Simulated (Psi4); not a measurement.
# CH6Si (methylsilane): M06-L/def2-TZVP

What is the energy change on altering one bond length of CH6Si (methylsilane) at M06-L/def2-TZVP? 

Program for the calculation: Psi4 1.11.

2 further runs of the same task are left out: 1 that didn't finish, 1 set aside as unsound or not needed.

**What was measured.**

From NIST CCCBDB, for the gas: dipole moment 0.74 D.

The runs below are set against these values where they give the same quantity.

## 1. The structure to begin with

The species is CH6Si (8 atoms), meant as a singlet with charge 0. As SMILES, `C[SiH3]`. The coordinates come from a PBE0-D4/def2-TZVP relaxation.

Bond lengths: C1–Si2 1.871 Å, C1–H3 1.092 Å, C1–H4 1.092 Å, C1–H5 1.092 Å, Si2–H6 1.488 Å, Si2–H7 1.488 Å, Si2–H8 1.488 Å. Some angles: C1–Si2–H6 110.7°, C1–Si2–H7 110.7°, C1–Si2–H8 110.7°, Si2–C1–H3 110.8°, Si2–C1–H4 110.8°, Si2–C1–H5 110.8°, H6–Si2–H7 108.2°, H6–Si2–H8 108.2°, H7–Si2–H8 108.2°, H3–C1–H4 108.1°.

## 2. Energy and gradient at M06-L/def2-TZVP

File input.dat:

```
memory 2.2 GB

molecule {
  0 1
  C     -0.34298529     0.45304294    -1.77690947
  Si     0.30692932    -0.40544074     1.59020453
  H     -2.34414857     0.21261309    -2.22152424
  H      0.74732999    -0.73967660    -3.06097838
  H      0.16365028     2.42021004    -2.14268486
  H     -1.18100324     1.22117882     3.33610360
  H      3.03406868    -0.07560794     2.19183664
  H     -0.38382227    -3.08631960     2.08395218
  units au
  symmetry c1
}

set {
  puream true
  e_convergence 1e-09
  d_convergence 1e-08
  scf_type pk
  dft_radial_points 99
  dft_spherical_points 590
}

E, wfn = gradient('m06-l/def2-TZVP', return_wfn=True)
print_variables()
```

Launch:

```console
psi4 -n 1 input.dat output.dat
```

output.dat:

```text
[...]
  Running in c1 symmetry.
[...]
  Nuclear repulsion =   62.848656056025746
[...]
  Multiplicity = 1
[...]
  Nalpha       = 13
  Nbeta        = 13
[...]
    Number of basis functions: 104
[...]
   @RKS iter   1:  -330.93448836592336   -2.81961e-01   7.42961e-03 DIIS/ADIIS
[...]
   @RKS iter  11:  -331.22682639784921   -2.61480e-12   4.12786e-09 DIIS
[...]
    Orbital Energies [Eh]
    ---------------------
    Doubly Occupied:
       1A    -65.806704     2A    -10.036850     3A     -5.226341
       4A     -3.535196     5A     -3.535195     6A     -3.534570
       7A     -0.668661     8A     -0.482261     9A     -0.380005
      10A     -0.380004    11A     -0.305347    12A     -0.305345
      13A     -0.298130
[...]
  @RKS Final Energy:  -331.22682639784921
   => Energetics <=
    Nuclear Repulsion Energy =             62.8486560560257459
    One-Electron Energy =                -580.8987941662818457
    Two-Electron Energy =                 215.4392949030671787
    DFT Exchange-Correlation Energy =     -28.6159831906603337
    Empirical Dispersion Energy =           0.0000000000000000
    VV10 Nonlocal Energy =                  0.0000000000000000
    Total Energy =                       -331.2268263978492087
[...]
 Multipole Moments:
 ------------------------------------------------------------------------------------
     Multipole            Electronic (a.u.)      Nuclear  (a.u.)        Total (a.u.)
 ------------------------------------------------------------------------------------
 L = 1.  Multiply by 2.5417464519 to convert [e a0] to [Debye]
 Dipole X            :          0.2116469           -0.2712066           -0.0595597
 Dipole Y            :         -0.2796220            0.3582951            0.0786730
 Dipole Z            :          1.0968040           -1.4052898           -0.3084858
 Magnitude           :                                                    0.3238831
[...]
  -Total Gradient:
     Atom            X                  Y                   Z
    ------   -----------------  -----------------  -----------------
       1       -0.000321017554     0.000413647776    -0.001625794937
       2       -0.000411281840     0.000542833141    -0.002117583491
       3       -0.002497689725    -0.000537512095     0.000276464296
       4        0.001622337675    -0.001817437929    -0.000839378069
       5        0.000845572561     0.002414039184     0.000389275121
       6       -0.001942189318     0.002114609348     0.002382962472
       7        0.003602236007     0.000426273309     0.000870233492
       8       -0.000895110697    -0.003542325647     0.000736726245
[...]
```

Run time: 36 s. Hardware: 1 thread of Intel Xeon 6975P-C (Granite Rapids), shared host; peak memory 1.1 GiB.

## 3. The distorted shape, same level

File ch6si.in:

```
memory 2200 mb

molecule m {
  C     -0.456629     0.603163    -2.365704
  Si     0.162420    -0.214550     0.841500
  H     -1.515599     0.475933    -2.600984
  H      0.120341    -0.027997    -3.045204
  H     -0.188529     1.644143    -2.559264
  H     -0.624960     0.646220     1.765390
  H      1.605560    -0.040010     1.159870
  H     -0.203110    -1.633210     1.102780
  units angstrom
  symmetry c1
  no_reorient
  no_com
}

set basis def2-TZVP
set reference rks
set puream true
set e_convergence 1e-09
set d_convergence 1e-08
set scf_type pk
set dft_radial_points 99
set dft_spherical_points 590

result, w = gradient('m06-l', return_wfn=True)
oeprop(w, 'DIPOLE', 'MULLIKEN_CHARGES', 'MAYER_INDICES')
```

Launch:

```console
psi4 -n 1 ch6si.in ch6si.out
```

ch6si.out, cut to the lines that bear on the results:

```text
[...]
  Running in c1 symmetry.
[...]
  Nuclear repulsion =   47.463556440620991
[...]
  Multiplicity = 1
[...]
  Nalpha       = 13
  Nbeta        = 13
[...]
    Number of basis functions: 104
[...]
   @RKS iter   1:  -330.53656535334221   -2.86682e-01   8.88379e-03 ADIIS/DIIS
[...]
   @RKS iter  15:  -331.08158149553174   -7.21911e-12   4.04843e-09 DIIS
[...]
  @RKS Final Energy:  -331.08158149553174
   => Energetics <=
    Nuclear Repulsion Energy =             47.4635564406209909
    One-Electron Energy =                -549.6855469386574669
    Two-Electron Energy =                 199.5588267569683865
    DFT Exchange-Correlation Energy =     -28.4184177544636682
    Empirical Dispersion Energy =           0.0000000000000000
    VV10 Nonlocal Energy =                  0.0000000000000000
    Total Energy =                       -331.0815814955317364
[...]
  -Total Gradient:
     Atom            X                  Y                   Z
    ------   -----------------  -----------------  -----------------
       1        0.001542295660    -0.002049346289     0.008029523306
       2        0.003298211011    -0.004357565620     0.017103283139
       3       -0.000775166578     0.004032036664    -0.014345945603
       4       -0.003989445244     0.005012677399    -0.013470805957
       5       -0.003380305379     0.001744796277    -0.014415024586
       6       -0.000420484735     0.000243849053     0.006441638109
       7        0.003420313468    -0.000923208772     0.005392060192
       8        0.000304653462    -0.003671836784     0.005305675972
[...]
 Multipole Moments:
 ------------------------------------------------------------------------------------
     Multipole            Electronic (a.u.)      Nuclear  (a.u.)        Total (a.u.)
[...]
  Mulliken Charges: (a.u.)
   Center  Symbol    Alpha    Beta     Spin     Total
       1     C     3.18920  3.18920  0.00000 -0.37839
       2    SI     6.87573  6.87573  0.00000  0.24854
       3     H     0.45600  0.45600  0.00000  0.08800
       4     H     0.45600  0.45600  0.00000  0.08800
       5     H     0.45600  0.45600  0.00000  0.08800
       6     H     0.52237  0.52237  0.00000 -0.04473
       7     H     0.52236  0.52236  0.00000 -0.04473
       8     H     0.52234  0.52234  0.00000 -0.04468
   Total alpha = 13.00000, Total beta = 13.00000, Total charge =  0.00000
[...]
```

Run time: 40 s. Hardware: 1 thread of Intel Xeon 6975P-C (Granite Rapids), shared host; peak memory 1.1 GiB.

## 4. Outcome

Level: M06-L/def2-TZVP.

| quantity | value |
| --- | --- |
| first shape: total energy | -331.22683 Eh |
| first shape: dipole moment | 0.82 D |
| first shape: HOMO energy | -8.11 eV |
| first shape: LUMO energy | 0.75 eV |
| first shape: HOMO–LUMO gap | 8.87 eV |
| first shape: largest force on an atom | 0.192 eV/Å |
| distorted shape: total energy | -331.08158 Eh |
| distorted shape: dipole moment | 0.38 D |
| distorted shape: HOMO energy | -5.72 eV |
| distorted shape: LUMO energy | -3.59 eV |
| distorted shape: HOMO–LUMO gap | 2.13 eV |
| distorted shape: largest force on an atom | 0.923 eV/Å |
| energy change with the C1–Si2 bond stretched from 1.871 to 3.367 Å | 3.952 eV |

In words: One bond (distorted shape) is far stretched, which a spin-restricted single reference describes badly; a broken-symmetry solution may lie lower. With the C1–Si2 bond stretched from 1.871 to 3.367 Å the energy rises by 3.95 eV (91 kcal/mol). The first shape isn't relaxed at this level, so the change isn't measured from a minimum. A restricted reference can't describe the breaking bond well at this length. The measured dipole moment is 0.74 D (NIST CCCBDB); the computed value is 0.08 D (11 %) too high. Mulliken charges (distorted shape) run from -0.38 on C1 to +0.25 on Si2; they depend strongly on the basis.
